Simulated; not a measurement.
With the unnamed program at the LDA level (PAW), SnS in the orthorhombic phase (Pnma; S on 4c, Sn on 4c) relaxes to a = 10.988 Å, b = 3.954 Å, c = 4.186 Å. Against the elements it lies at -0.50 eV/atom, with no fitted shifts.

The Kohn–Sham gap is 0.51 eV (indirect). Electrons at the band edge weigh 0.072, 0.17, 3.2 mₑ (principal values). The hole mass is 0.13, 0.13, 1.6 mₑ (principal values).

An equation-of-state fit gives a bulk modulus of 42.5 GPa. The elastic constants imply a Debye temperature near 258 K. Without the LO–TO term the highest mode at Γ lies at 276 cm⁻¹.

Measured, for comparison: gap (eV) 1.08 [compiled measured gap; temperature not stated; as given in Manish Kothakonda, Aaron D. Kaplan, Eric B. Isaacs et al., ACS Materials Au (2022), arXiv:2208.02841] against 0.51 (no spin–orbit coupling). The calculation is for a static lattice.

The cell was relaxed with LDA under the symmetry of its start. A crystal of weakly bound layers computed without a dispersion correction: the cell and the soft elastic constants depend strongly on that. The references are the lowest solids computed at this level, not always the standard phases. Spin–orbit coupling is left out wherever it is not named.

Potentials: the later of the program's two PAW sets.
